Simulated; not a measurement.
Rock-salt BaO, treated with r²SCAN+SOC (plane waves, PAW).

Settings: plane-wave cutoff 560 eV, 10×10×10 k mesh, Fermi–Dirac smearing 0.01 eV, PAW data made under PBE.

Results at a series of volumes:

```json
[
 {"V (Å³/atom)": "20.017", "E − E_lowest (meV/atom)": "20.33", "P (GPa)": "5.40"},
 {"V (Å³/atom)": "20.443", "E − E_lowest (meV/atom)": "8.69", "P (GPa)": "3.40"},
 {"V (Å³/atom)": "20.869", "E − E_lowest (meV/atom)": "2.09", "P (GPa)": "1.60"},
 {"V (Å³/atom)": "21.295", "E − E_lowest (meV/atom)": "0.00", "P (GPa)": "0.00"},
 {"V (Å³/atom)": "21.721", "E − E_lowest (meV/atom)": "1.94", "P (GPa)": "-1.44"},
 {"V (Å³/atom)": "22.147", "E − E_lowest (meV/atom)": "7.49", "P (GPa)": "-2.72"},
 {"V (Å³/atom)": "22.572", "E − E_lowest (meV/atom)": "16.28", "P (GPa)": "-3.87"}
]
```

Estimate the bulk modulus from the pressures at 20.869 and 21.721 Å³/atom, and compare it with a fit to all energies.

B = −V dP/dV. Between V = 20.869 and 21.721 Å³/atom, dP/dV = (-1.44 − (1.60))/(21.721 − 20.869) = -3.57 GPa per Å³/atom; at the midpoint 21.295 Å³/atom this gives B ≈ 76.0 GPa. The third-order Birch–Murnaghan fit gives V0 = 21.295 Å³/atom, B0 = 75.8 GPa, B′ = 4.6, which lies within 1 % of that estimate.

Measured, for comparison: bulk modulus 74.1 GPa, equilibrium volume per atom 21.25 Å³/atom (300 K, no zero-point or thermal correction; as tabulated in Santana et al. (2016), arXiv:1608.06321). Computed less measured: bulk modulus +2.3 %, equilibrium volume per atom +0.2 %. A static lattice is as a rule a little smaller and stiffer than an uncorrected measurement, which can account for part of this in the bulk modulus.

The computed numbers hold no vibrational or temperature effects.
